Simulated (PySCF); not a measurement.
# H2S3 at PBE0/STO-3G

Aim: the vertical ionisation energy of H2S3 at PBE0/STO-3G, from 2 runs. 

Program for the calculation: PySCF 2.14.0.

7 further runs of the same task are left out: 1 that didn't finish, 6 set aside as unsound or not needed.

**1. The system as given**

The species is H2S3 (5 atoms), meant as a singlet with charge 0. Geometry: relaxed at GFN2-xTB.

Bond lengths: S1–S2 2.051 Å, S2–S3 2.051 Å, S1–H4 1.338 Å, S3–H5 1.339 Å. Angles: S1–S2–S3 108.2°, S2–S1–H4 98.2°, S2–S3–H5 98.2°.

**2. The energy at PBE0/STO-3G**

job.py

```python
from pyscf import gto, dft

system = gto.M(
    atom='''
S      1.178906     0.261651     2.921422
S      0.335861     1.801174    -0.533243
S     -1.305139    -0.950665    -2.713174
H      3.505366    -0.572606     2.386630
H     -3.714994    -0.539555    -2.061653
''',
    unit='bohr',
    verbose=4,
    max_memory=1860,
    basis='sto-3g',
    spin=0,
)

mf = dft.RKS(system)
mf.xc = 'pbe0'
mf.grids.level = 5
mf.conv_tol = 1e-10
mf.kernel()
if not mf.converged:
    mf = mf.newton().run(mf.mo_coeff, mf.mo_occ)

e_tot = mf.e_tot
print('E = %.10f Eh' % e_tot)
```

The run is started by

```console
$ OMP_NUM_THREADS=1 python job.py
```

What it wrote:

```text
PySCF version 2.14.0

[INPUT] num. atoms = 5
[INPUT] num. electrons = 50
[INPUT] charge = 0
[INPUT] spin (= nelec alpha-beta = 2S) = 0
[INPUT] symmetry False subgroup None
[INPUT] Mole.unit = bohr
[INPUT] Symbol           X                Y                Z      unit          X                Y                Z       unit  Magmom
[INPUT]  1 S      0.623850189017   0.138459746414   1.545949945880 AA    1.178906000000   0.261651000000   2.921422000000 Bohr   0.0
[INPUT]  2 S      0.177729987237   0.953140233702  -0.282180043483 AA    0.335861000000   1.801174000000  -0.533243000000 Bohr   0.0
[INPUT]  3 S     -0.690649815883  -0.503070253219  -1.435749850061 AA   -1.305139000000  -0.950665000000  -2.713174000000 Bohr   0.0
[INPUT]  4 H      1.854959803134  -0.303010046036   1.262950206898 AA    3.505366000000  -0.572606000000   2.386630000000 Bohr   0.0
[INPUT]  5 H     -1.965890163505  -0.285520210038  -1.090979784425 AA   -3.714994000000  -0.539555000000  -2.061653000000 Bohr   0.0

nuclear repulsion = 196.741835745759
number of shells = 17
number of NR pGTOs = 87
number of NR cGTOs = 29
basis = sto-3g
ecp = {}

******** <class 'pyscf.dft.rks.RKS'> ********
method = RKS
initial guess = minao
damping factor = 0
level_shift factor = 0
DIIS = <class 'pyscf.scf.diis.CDIIS'>
diis_start_cycle = 1
diis_space = 8
diis_damp = 0
SCF conv_tol = 1e-10
SCF conv_tol_grad = None
SCF max_cycles = 50
direct_scf = True
direct_scf_tol = 1e-13
XC library pyscf.dft.libxc version 7.0.0
    S. Lehtola, C. Steigemann, M. J.T. Oliveira, and M. A.L. Marques.,  SoftwareX 7, 1–5 (2018)
XC functionals = pbe0
radial grids:
    Treutler-Ahlrichs [JCP 102, 346 (1995); DOI:10.1063/1.469408] (M4) radial grids

becke partition: Becke, JCP 88, 2547 (1988); DOI:10.1063/1.454033
pruning grids: <function nwchem_prune>
grids dens level: 5
symmetrized grids: False
atomic radii adjust function: <function treutler_atomic_radii_adjust>
small_rho_cutoff = 0
Set gradient conv threshold to 1e-05
Initial guess from minao.
tot grids = 176224
init E= -1181.78529226578
  HOMO = -0.263155862322424  LUMO = -0.0166700942760774  gap/eV = 6.70722
cycle= 1 E= -1182.1146822707  delta_E= -0.329  |g|= 0.191  |ddm|= 3.19
  HOMO = -0.126339158947669  LUMO = 0.149047838983428  gap/eV = 7.49366
cycle= 2 E= -1182.1305955447  delta_E= -0.0159  |g|= 0.0908  |ddm|= 0.676
  HOMO = -0.139102632274634  LUMO = 0.136179368550202  gap/eV = 7.49080
cycle= 3 E= -1182.13439559431  delta_E= -0.0038  |g|= 0.0193  |ddm|= 0.221
  HOMO = -0.142420759675493  LUMO = 0.135292096588263  gap/eV = 7.55695
cycle= 4 E= -1182.13456123353  delta_E= -0.000166  |g|= 0.00521  |ddm|= 0.0504
  HOMO = -0.141325527703673  LUMO = 0.136584887448603  gap/eV = 7.56233
cycle= 5 E= -1182.13457582995  delta_E= -1.46e-05  |g|= 8.5e-05  |ddm|= 0.0125
  HOMO = -0.141333581723086  LUMO = 0.136575064300558  gap/eV = 7.56228
cycle= 6 E= -1182.13457583656  delta_E= -6.6e-09  |g|= 8.42e-06  |ddm|= 0.000386
  HOMO = -0.141334130719546  LUMO = 0.136574135998499  gap/eV = 7.56227
cycle= 7 E= -1182.13457583665  delta_E= -9.71e-11  |g|= 6.97e-07  |ddm|= 5.48e-05
  HOMO = -0.141334057447025  LUMO = 0.136574213008617  gap/eV = 7.56227
Extra cycle  E= -1182.13457583665  delta_E= -4.55e-13  |g|= 4.77e-07  |ddm|= 4.01e-06
converged SCF energy = -1182.13457583665
E = -1182.1345758367 Eh
```

It took 1.6 s on 1 thread of AMD EPYC 9R45 (Zen 5), shared host; peak memory 0.24 GiB.

**3. The doublet cation at the same level**

run.py

```python
from pyscf import gto, dft

molecule = gto.M(
    atom='''
S        0.623850       0.138460       1.545950
S        0.177730       0.953140      -0.282180
S       -0.690650      -0.503070      -1.435750
H        1.854960      -0.303010       1.262950
H       -1.965890      -0.285520      -1.090980
''',
    spin=1,
    basis='sto-3g',
    max_memory=1860,
    charge=1,
    verbose=4,
)

calc0 = dft.UKS(molecule, xc='pbe0')
calc0.conv_tol = 1e-10
calc0.grids.level = 5
calc0.kernel()
if not calc0.converged:
    calc0 = calc0.newton().run(calc0.mo_coeff, calc0.mo_occ)

etot = calc0.e_tot
print('Final energy', etot)
```

The run is started by

```console
$ OMP_NUM_THREADS=1 python run.py
```

What it wrote:

```text
PySCF version 2.14.0

[INPUT] num. atoms = 5
[INPUT] num. electrons = 49
[INPUT] charge = 1
[INPUT] spin (= nelec alpha-beta = 2S) = 1
[INPUT] symmetry False subgroup None
[INPUT] Mole.unit = angstrom
[INPUT] Symbol           X                Y                Z      unit          X                Y                Z       unit  Magmom
[INPUT]  1 S      0.623850000000   0.138460000000   1.545950000000 AA    1.178905642810   0.261651479207   2.921422102271 Bohr   0.0
[INPUT]  2 S      0.177730000000   0.953140000000  -0.282180000000 AA    0.335861024119   1.801173558368  -0.533242917830 Bohr   0.0
[INPUT]  3 S     -0.690650000000  -0.503070000000  -1.435750000000 AA   -1.305139347931  -0.950664521485  -2.713174283344 Bohr   0.0
[INPUT]  4 H      1.854960000000  -0.303010000000   1.262950000000 AA    3.505366372023  -0.572605913004   2.386629609019 Bohr   0.0
[INPUT]  5 H     -1.965890000000  -0.285520000000  -1.090980000000 AA   -3.714993691021  -0.539554603086  -2.061653407378 Bohr   0.0

nuclear repulsion = 196.741845651263
number of shells = 17
number of NR pGTOs = 87
number of NR cGTOs = 29
basis = sto-3g
ecp = {}

******** <class 'pyscf.dft.uks.UKS'> ********
method = UKS
initial guess = minao
damping factor = 0
level_shift factor = 0
DIIS = <class 'pyscf.scf.diis.CDIIS'>
diis_start_cycle = 1
diis_space = 8
diis_damp = 0
SCF conv_tol = 1e-10
SCF conv_tol_grad = None
SCF max_cycles = 50
direct_scf = True
direct_scf_tol = 1e-13
number electrons alpha = 25  beta = 24
XC library pyscf.dft.libxc version 7.0.0
    S. Lehtola, C. Steigemann, M. J.T. Oliveira, and M. A.L. Marques.,  SoftwareX 7, 1–5 (2018)
XC functionals = pbe0
radial grids:
    Treutler-Ahlrichs [JCP 102, 346 (1995); DOI:10.1063/1.469408] (M4) radial grids

becke partition: Becke, JCP 88, 2547 (1988); DOI:10.1063/1.454033
pruning grids: <function nwchem_prune>
grids dens level: 5
symmetrized grids: False
atomic radii adjust function: <function treutler_atomic_radii_adjust>
small_rho_cutoff = 0
Set gradient conv threshold to 1e-05
tot grids = 176224
init E= -1181.78529260233
[... the frontier-level lines of each cycle are left out ...]

cycle= 1 E= -1181.82951650662  delta_E= -0.0442  |g|= 0.23  |ddm|= 2.28
cycle= 2 E= -1181.68503219013  delta_E= 0.144  |g|= 0.438  |ddm|=  1.8
cycle= 3 E= -1181.88386760287  delta_E= -0.199  |g|= 0.0535  |ddm|=  1.4
cycle= 4 E= -1181.88794111786  delta_E= -0.00407  |g|= 0.0137  |ddm|= 0.25
cycle= 5 E= -1181.88823814961  delta_E= -0.000297  |g|= 0.0205  |ddm|= 0.102
cycle= 6 E= -1181.88844231211  delta_E= -0.000204  |g|= 0.0194  |ddm|= 0.0425
cycle= 7 E= -1181.88868220397  delta_E= -0.00024  |g|= 0.017  |ddm|= 0.0463
cycle= 8 E= -1181.88926946689  delta_E= -0.000587  |g|= 0.00666  |ddm|= 0.158
cycle= 9 E= -1181.88937731034  delta_E= -0.000108  |g|= 0.000381  |ddm|= 0.0972
cycle= 10 E= -1181.88937769289  delta_E= -3.83e-07  |g|= 0.000376  |ddm|= 0.00317
cycle= 11 E= -1181.88937797051  delta_E= -2.78e-07  |g|= 0.000127  |ddm|= 0.0045
cycle= 12 E= -1181.8893780178  delta_E= -4.73e-08  |g|= 8.23e-05  |ddm|= 0.0011
cycle= 13 E= -1181.88937805251  delta_E= -3.47e-08  |g|= 5.27e-05  |ddm|= 0.00141
cycle= 14 E= -1181.88937806809  delta_E= -1.56e-08  |g|= 7.04e-06  |ddm|= 0.00138
cycle= 15 E= -1181.88937806856  delta_E= -4.72e-10  |g|= 3.23e-06  |ddm|= 0.00024
cycle= 16 E= -1181.8893780686  delta_E= -3.91e-11  |g|= 1.22e-06  |ddm|= 7.69e-05
Extra cycle  E= -1181.8893780686  delta_E= 2.27e-12  |g|= 2.14e-06  |ddm|= 7.1e-06
converged SCF energy = -1181.8893780686  <S^2> = 0.75566169  2S+1 = 2.0056537
Final energy -1181.8893780685992
```

It took 4.5 s on 1 thread of AMD EPYC 9R45 (Zen 5), shared host; peak memory 0.24 GiB.

**4. Summary of results**

At PBE0/STO-3G:

| quantity | value |
| --- | --- |
| singlet H2S3: total energy | -1182.13458 Eh |
| singlet H2S3: dipole moment | 0.34 D |
| singlet H2S3: HOMO energy | -3.85 eV |
| singlet H2S3: LUMO energy | 3.72 eV |
| singlet H2S3: HOMO–LUMO gap | 7.56 eV |
| doublet cation: total energy | -1181.88938 Eh |
| doublet cation: HOMO energy (highest over α and β) | -11.17 eV |
| doublet cation: LUMO energy (lowest over α and β) | -9.47 eV |
| doublet cation: ⟨S²⟩ | 0.756 |
| vertical ionisation energy (to the doublet cation) | 6.672 eV |

**Reading.** Removing an electron at fixed nuclei costs 6.67 eV (154 kcal/mol). The negative HOMO energy of the first species, 3.85 eV, lies 2.83 eV below that difference. In a minimal basis such a difference can be off by several eV, whatever the method. Mulliken charges (doublet cation) run from +0.09 on H4 to +0.27 on S3.
